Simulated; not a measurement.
**AlSiH (singlet): trial inputs and their diagnosis at distance Si1–Al2 = 4.863 Å**

3 inputs are run for AlSiH (singlet) as typed; the log has to tell whether the result can be used and what must change.

Program: an electronic-structure code, Gaussian basis. Level of theory: the settings change from run to run. These are calculated values, not measurements.

22 further runs of the same task are left out: 4 for a known fault of the program, 1 for a mislabelled method, 12 that didn't finish, 5 set aside as unsound or not needed.

## 1. What is computed

The geometry derives from a PBE0/def2-TZVP stationary point (not a proven minimum). One bond is set to the value named and the two fragments are kept rigid.

3 atoms, charge 0, spin multiplicity 1.

Atoms are counted from 1 here; the program's logs count them from 0.

Bond lengths: Si1–H3 1.545 Å.

As a file:

```xyz
3
charge 0, multiplicity 1
Si    0.00000   -0.55623    1.71062
Al    0.00000   -0.40856   -3.15014
H     0.00000    0.96479    1.43951
```

## 2. Attempt 1

in.yaml

```yaml
crystal:
  periodic: [false, false, false]
  atoms:
    - {symbol: Si, position_ang: [0.000000, -0.556232, 1.710623]}
    - {symbol: Al, position_ang: [0.000000, -0.408559, -3.150135]}
    - {symbol: H, position_ang: [0.000000, 0.964791, 1.439512]}
basis:
  gaussian: {orbitals: STO-3G}
correlation: {active_space: {window: {electrons: 2, orbitals: 2}}}
accuracy: high
magnetization: {spin_polarized: true, initial_magnetization: 0}
```

Run with:

```sh
dft run in.yaml --threads 1 --pin off --events-out ev --progress --plain --max-ram 2393MiB
```

What it wrote:

```text
Error: invalid value for `correlation.active_space`: it starts from restricted Hartree–Fock orbitals; set hamiltonian.xc: hf without magnetization.spin_polarized
```

Run time: 0.03 s. Hardware: 1 thread of AMD EPYC 9R45, shared host.

What is wrong: The run was refused. An active space is asked on unrestricted orbitals. To mend it, drop spin_polarized: true.

## 3. Attempt 2

in.yaml

```yaml
crystal:
  periodic: [false, false, false]
  atoms:
    - {symbol: Si, position_ang: [0.000000, -0.556232, 1.710623]}
    - {symbol: Al, position_ang: [0.000000, -0.408559, -3.150135]}
    - {symbol: H, position_ang: [0.000000, 0.964791, 1.439512]}
basis:
  gaussian: {orbitals: def2-mTZVP}
correlation: {method: fic_mrcisd_q, electrons: outside_noble_gas, active_space: {window: {electrons: 3, orbitals: 2}}}
```

Launched as before.

What it wrote:

```text
Functional definition: HF
  name "HF"
  cite "Fock, Z. Phys. 61, 126 (1930) doi:10.1007/BF01340294"
  parent pbe
  exchange = exact_x
  correlation = 0
411 factors; integrals over basis functions are off by at most 7.5e-4 eV
mean field evaluation 1: about -14454.1653 eV, gradient 9.9e0 eV
mean field evaluation 2: about -14454.1656 eV, gradient 9.9e0 eV
mean field evaluation 4: about -14455.7177 eV, gradient 2.2e0 eV
mean field evaluation 8: about -14455.7682 eV, gradient 1.8e-4 eV
mean field evaluation 16: about -14452.3964 eV, gradient 1.4e1 eV
mean field evaluation 32: about -14454.3532 eV, gradient 6.9e-5 eV
mean field evaluation 64: about -14455.5657 eV, gradient 3.3e0 eV
mean field evaluation 96: about -14439.1084 eV, gradient 1.5e1 eV
mean field -14455.76815815 eV, -531.2396813403 hartree, gradient 2.1e-6 eV, S^2 0.000000; 10 other end points of the search recorded, 0 dependent functions left out; unrestricted orbitals would lower it
reference -14455.76815815 eV, -531.2396813403 hartree; 14, 14 occupied and 33, 33 virtual orbitals, 411 factors
Error: 3 electrons in 2 orbitals form no window around the highest filled level of the reference
```

Run time: 0.57 s. Hardware: 1 thread of AMD EPYC 9R45, shared host.

What is wrong: The run stopped with an error. The active window can't be built from these electrons and orbitals. To mend it, choose counts that fit the spin, the electrons and the basis.

## 4. Attempt 3

in.yaml

```yaml
crystal:
  periodic: [false, false, false]
  atoms:
    - {symbol: Si, position_ang: [0.000000, -0.556232, 1.710623]}
    - {symbol: Al, position_ang: [0.000000, -0.408559, -3.150135]}
    - {symbol: H, position_ang: [0.000000, 0.964791, 1.439512]}
basis:
  gaussian: {orbitals: aug-cc-pVTZ}
magnetization: {spin_polarized: false}
correlation: {method: ccsdtq, electrons: all}
output: {forces: true}
```

Launched as before.

What it wrote:

```text
Functional definition: HF
  name "HF"
  cite "Fock, Z. Phys. 61, 126 (1930) doi:10.1007/BF01340294"
  parent pbe
  exchange = exact_x
  correlation = 0
1388 factors; integrals over basis functions are off by at most 2.3e-7 eV
mean field evaluation 1: about -14454.7082 eV, gradient 1.1e1 eV
mean field evaluation 2: about -14454.7096 eV, gradient 1.1e1 eV
mean field evaluation 4: about -14456.2155 eV, gradient 2.1e0 eV
mean field evaluation 8: about -14456.2835 eV, gradient 7.5e-4 eV
mean field evaluation 16: about -14456.2820 eV, gradient 2.0e-1 eV
mean field evaluation 32: about -14456.0295 eV, gradient 3.0e0 eV
mean field evaluation 64: about -14456.2478 eV, gradient 1.2e0 eV
mean field evaluation 96: about -14454.3682 eV, gradient 2.1e0 eV
mean field evaluation 128: about -14454.0539 eV, gradient 6.5e0 eV
mean field evaluation 160: about -14454.8726 eV, gradient 8.2e-5 eV
mean field evaluation 192: about -14452.3440 eV, gradient 8.1e-2 eV
mean field evaluation 224: about -14454.8726 eV, gradient 1.1e-3 eV
mean field evaluation 256: about -14444.7073 eV, gradient 6.1e0 eV
mean field evaluation 288: about -14456.2817 eV, gradient 1.6e-1 eV
mean field evaluation 320: about -14454.8726 eV, gradient 8.5e-5 eV
mean field -14456.28352743 eV, -531.2586208121 hartree, gradient 7.1e-6 eV, S^2 0.000000; 8 other end points of the search recorded, 0 dependent functions left out; unrestricted orbitals would lower it
mean field evaluation 352: about -14456.0549 eV, gradient 1.3e0 eV
mean field evaluation 384: about -14456.2919 eV, gradient 3.8e-1 eV
mean field evaluation 416: about -14457.9424 eV, gradient 7.8e-1 eV
mean field evaluation 448: about -14457.8341 eV, gradient 2.1e0 eV
mean field evaluation 480: about -14456.2835 eV, gradient 3.6e-2 eV
mean field evaluation 512: about -14457.9694 eV, gradient 5.6e-1 eV
mean field evaluation 544: about -14457.8893 eV, gradient 7.6e-2 eV
mean field evaluation 576: about -14457.9811 eV, gradient 1.0e-1 eV
mean field evaluation 608: about -14457.9101 eV, gradient 3.0e-1 eV
mean field evaluation 640: about -14457.8946 eV, gradient 1.5e0 eV
mean field evaluation 672: about -14457.9546 eV, gradient 7.3e-1 eV
mean field evaluation 704: about -14455.0979 eV, gradient 3.3e0 eV
mean field evaluation 736: about -14457.8836 eV, gradient 7.3e-2 eV
mean field evaluation 768: about -14455.3117 eV, gradient 4.0e0 eV
mean field evaluation 800: about -14456.0548 eV, gradient 1.3e0 eV
determinant -14456.28352743 eV, -531.2586208121 hartree, with singles and doubles -14465.20699353 eV, -531.5865521428 hartree
determinant -14455.46311199 eV, -531.2284711009 hartree, with singles and doubles -14464.55863538 eV, -531.5627254202 hartree
determinant -14454.87261934 eV, -531.2067708961 hartree, with singles and doubles -14464.18583782 eV, -531.5490253625 hartree
determinant -14455.46311199 eV, -531.2284711009 hartree, with singles and doubles -14464.55863490 eV, -531.5627254025 hartree
determinant -14456.28352743 eV, -531.2586208121 hartree, with singles and doubles -14465.20497099 eV, -531.5864778159 hartree
determinant -14455.46311199 eV, -531.2284711009 hartree, with singles and doubles -14464.85774952 eV, -531.5737176620 hartree
Error: SIGTERM received: run cancelled behind 816 evaluations of the mean field
```

Wall time 88 s (1 thread of AMD EPYC 9R45, shared host).

**Diagnosis.** The run was cut at its time limit. The job is too large for the time given. Cure: a smaller basis or space, or a lower level; a longer limit helps only where the log shows it near its end.

## 5. How the runs ended

```csv
attempt,level,ended,cause,time
1,"CASSCF(2,2)/STO-3G",refused,an active space is asked on unrestricted orbitals,0.03 s
2,"MRCISD+Q(3,2)/def2-mTZVP",stopped by an error,the active window can't be built from these electrons and orbitals,0.57 s
3,CCSDTQ on RHF/aug-cc-pVTZ,cut at its time limit,the job is too large for the time given,88 s
```

1 refused, 1 stopped by an error, 1 cut at its time limit.
